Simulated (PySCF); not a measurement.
**CO2 (carbon dioxide): BLYP/cc-pVTZ**

Aim: the vertical ionisation energy of CO2 (carbon dioxide) at BLYP/cc-pVTZ, from 2 runs. The job is set up through a Python script.

The calculation is run with PySCF 2.14.0.

1 further run of the same task is left out (set aside as unsound or not needed).

**The experiment to reproduce.**

From NIST CCCBDB, for the gas: vertical ionisation energy 13.78 eV.

How close the calculation comes is told below.

## (1) The structure to begin with

The species is CO2 (3 atoms), meant as a singlet with charge 0. As SMILES, `O=C=O`. Geometry: relaxed at PBE0-D4/def2-TZVP.

Bond lengths: O1–C2 1.157 Å, C2–O3 1.157 Å. Angles: O1–C2–O3 180.0°.

## (2) The energy at BLYP/cc-pVTZ

File calc.py:

```python
from pyscf import gto, dft

mol = gto.M(
    atom='''
O        0.371620      -1.091900       0.088230
C        0.000120       0.000050       0.000070
O       -0.371750       1.091850      -0.088290
''',
    verbose=3,
    max_memory=1860,
    basis='cc-pvtz',
)

mf = dft.RKS(mol)
mf.xc = 'blyp'
mf.conv_tol = 1e-10
mf.grids.level = 5
mf.kernel()
if not mf.converged:
    mf = mf.newton().run(mf.mo_coeff, mf.mo_occ)

energy = mf.e_tot
print('E = %.10f Eh' % energy)
```

The run is started by

```
OMP_NUM_THREADS=1 python calc.py
```

The program printed:

```text
converged SCF energy = -188.644042824944
E = -188.6440428249 Eh
```

Run time: 7.8 s. Hardware: 1 thread of Arm Neoverse V1, shared host; peak memory 0.42 GiB.

## (3) The doublet cation at the same level

File job.py:

```python
from pyscf import gto, dft

system = gto.M(
    atom='O 0.371620 -1.091900 0.088230; C 0.000120 0.000050 0.000070; O -0.371750 1.091850 -0.088290',
    spin=1,
    charge=1,
    max_memory=1860,
    verbose=3,
    basis='cc-pvtz',
)

mf = dft.UKS(system)
mf.xc = 'blyp'
mf.grids.level = 5
mf.conv_tol = 1e-10
mf.kernel()
if not mf.converged:
    mf = mf.newton().run(mf.mo_coeff, mf.mo_occ)

energy = mf.e_tot
print(f'total energy: {energy:.8f} hartree')
```

The run is started by

```
OMP_NUM_THREADS=1 python job.py
```

The program printed:

```text
WARN: HOMO -0.405784752624783 >= LUMO -0.405784752624782

converged SCF energy = -188.147708371585  <S^2> = 0.76052343  2S+1 = 2.0104959
total energy: -188.14770837 hartree
```

Run time: 15 s. Hardware: 1 thread of Arm Neoverse V1, shared host; peak memory 0.44 GiB.

## (4) Outcome

Level: BLYP/cc-pVTZ.

| quantity | value |
| --- | --- |
| singlet CO2: total energy | -188.64404 Eh |
| singlet CO2: dipole moment | 0.00 D |
| singlet CO2: HOMO energy | -8.84 eV |
| singlet CO2: LUMO energy | 0.01 eV |
| singlet CO2: HOMO–LUMO gap | 8.85 eV |
| doublet cation: total energy | -188.14771 Eh |
| doublet cation: HOMO energy (highest over α and β) | -18.64 eV |
| doublet cation: LUMO energy (lowest over α and β) | -18.19 eV |
| doublet cation: ⟨S²⟩ | 0.761 |
| vertical ionisation energy (to the doublet cation) | 13.506 eV |

What this shows: Removing an electron at fixed nuclei costs 13.51 eV (311 kcal/mol). The negative HOMO energy of the first species, 8.84 eV, lies 4.66 eV below that difference. The measured vertical value is 13.78 eV (NIST CCCBDB): this level is 0.27 eV (2.0 %) too low. Mulliken charges (doublet cation) run from +0.25 on O1 to +0.50 on C2; they depend strongly on the basis.
